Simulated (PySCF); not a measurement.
Cubic BN: Hartree–Fock at its full settings (correlation-consistent bases up to quadruple zeta, GTH-HF pseudopotentials, an all-electron correction to the lattice parameter and bulk modulus) and at cheaper ones, in a cell of 2 atoms.

| level and setting | lattice parameter a (Å) | bulk modulus (GPa) | band gap (eV) |
|---|---|---|---|
| Hartree–Fock (PySCF) | 3.596 | 433 | 13.95 |
| Hartree–Fock/6-31G* (PySCF) | 3.602 | 431 | 14.00 |
| Hartree–Fock/GTH-DZVP (PySCF) | 3.574 | 439 | 14.09 |
| Hartree–Fock/GTH-SZV (PySCF) | 3.630 | 399 | 17.68 |
| Hartree–Fock/STO-3G (PySCF) | 3.601 | 507 | 18.42 |

Largest shifts from the full settings: lattice constant a +0.95 % (Hartree–Fock/GTH-SZV), against a difference of +0.08 % of the full result from the reference 3.593 Å (measured, corrected for zero-point motion; as tabulated in Goldzak et al. (2022), arXiv:2208.04865); bulk modulus +17.1 % (Hartree–Fock/STO-3G), against a difference of +5.6 % of the full result from the reference 410 GPa (measured, 0 K value with the zero-point phonon effect removed, our sources range from 388 to 410; as tabulated in Mejia-Rodriguez and Trickey (2018), arXiv:1807.09216); band gap +4.47 eV (Hartree–Fock/STO-3G), against a difference of +7.75 eV of the full result from the reference 6.2 eV (measured, 300 K, not corrected to a static lattice; as tabulated in arXiv:1206.3780).

The full settings aren't shown to be converged themselves. The GTH-DZVP and GTH-SZV rows use GTH-PADE pseudopotentials, which were made for LDA, so their shifts don't come from the basis alone. The 6-31G* and STO-3G rows treat all electrons.

Cells: Hartree–Fock at the level's own relaxed cell for 2 of them, at the measured cell for 1 of them; Hartree–Fock/6-31G* at the level's own equilibrium cell for 2 of them, at the measured cell for 1 of them; Hartree–Fock/GTH-DZVP at the level's own relaxed cell for 2 of them, at the measured cell for 1 of them; Hartree–Fock/GTH-SZV at the level's own equilibrium cell for 2 of them, at the measured cell for 1 of them; Hartree–Fock/STO-3G at the level's own relaxed cell for 2 of them, at the measured cell for 1 of them.

Run with cheap settings on purpose, which may leave them unconverged: Hartree–Fock/6-31G*, Hartree–Fock/GTH-DZVP, Hartree–Fock/GTH-SZV, Hartree–Fock/STO-3G.
